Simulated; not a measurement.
# Property card for La2O3

La$_{2}$O$_{3}$:
```
La2O3
1.0
    3.90604     0.00000     0.00000
   -1.95302     3.38273     0.00000
    0.00000     0.00000     6.04034
La O
2 3
Direct
  0.33333   0.66667   0.24537
  0.66667   0.33333   0.75463
  0.00000   0.00000   0.00000
  0.33333   0.66667   0.64601
  0.66667   0.33333   0.35399
```

Space group P-3m1 (No. 164), La2O3 or Ni2Al3 type; conventional cell a = 3.906 Å, b = 3.906 Å, c = 6.040 Å, α = 90.00°, β = 90.00°, γ = 120.00°.

Method: the unnamed program at the PBEsol level (PAW). The cell and atoms are relaxed at this level. Other levels are named where they apply.

### Cell and energy

```json
{
  "volume_per_atom": "15.96 Å³",
  "density": "6.78 g/cm³",
  "Formation energy from the elements (no fitted shifts)": "-3.43 eV/atom"
}
```

### Electronic structure

```json
{
  "band_gap": "3.77 eV (indirect)",
  "valence_band_maximum": "on the H–A line, 24 % of the way from H",
  "conduction_band_minimum": "at K (2 equivalent valleys)",
  "smallest_direct_gap_on_the_standard_path": "3.86 eV",
  "electron_effective_mass": "1.3 mₑ (isotropic)",
  "Electron effective mass with spin–orbit coupling": "1.3 mₑ (isotropic)",
  "HSE06 gap on the PBEsol cell": "5.29 eV",
  "Gap with spin–orbit coupling": "3.76 eV"
}
```

### Mechanics

```json
{
  "Bulk modulus (Birch–Murnaghan fit)": "116 GPa",
  "Pressure derivative B′": "3.6",
  "Elastic constants (relaxed ions, GPa)": "C11 = 216, C12 = 131, C13 = 86.4, C14 = 29.7, C33 = 133, C44 = 64.2",
  "mechanical_stability": "stable (all eigenvalues of C positive)",
  "hill_bulk_and_shear_moduli": "124 and 43.6 GPa",
  "Young's modulus": "117 GPa",
  "Poisson's ratio": "0.34",
  "debye_temperature_from_the_elastic_constants": "337 K"
}
```

### Dielectric response

```json
{
 "Electronic dielectric constant ε∞ (DFPT)": "4.91 (xx = yy), 4.84 (zz)",
 "Born charges (a third of the trace)": "La +4.10, O -2.76 to -2.68 e"
}
```

Measured values beside these (the calculation is for a static lattice, so differences also hold thermal and zero-point effects unless the basis says static lattice):

| quantity | measured | PBEsol | basis and source |
|---|---|---|---|
| gap (eV) | 5.50 | 3.77 (3.76 with spin–orbit coupling); HSE06 5.29 | optical gap; temperature not stated; phase assumed; as given in arXiv:1208.0503 |
| a (Å) | 3.934 | 3.906 | room temperature; 300 K; as given in Juan A. Santana, Jaron T. Krogel, Paul R. C. Kent et al., The Journal of Chemical Physics (2016), arXiv:1608.06321 |
| c (Å) | 6.130 | 6.040 | temperature not stated; as given in arXiv:1107.4261 |
| B₀ (GPa) | 113 | 116 | room temperature; 300 K; as given in Juan A. Santana, Jaron T. Krogel, Paul R. C. Kent et al., The Journal of Chemical Physics (2016), arXiv:1608.06321 |
| ΔH_f (eV/atom) | -3.72 | -3.43 | room temperature; 298 K; as given in Yubo Zhang, Daniil A. Kitchaev, Julia Yang et al., npj Computational Materials (2018), doi:10.1038/s41524-018-0065-z |

Symmetry was held in the PBEsol relaxation. The references are the lowest solids computed at this level, not always the standard phases (solids in place of the gases). Spin–orbit coupling is left out wherever it is not named.

Potentials: the later of the program's two PAW sets.
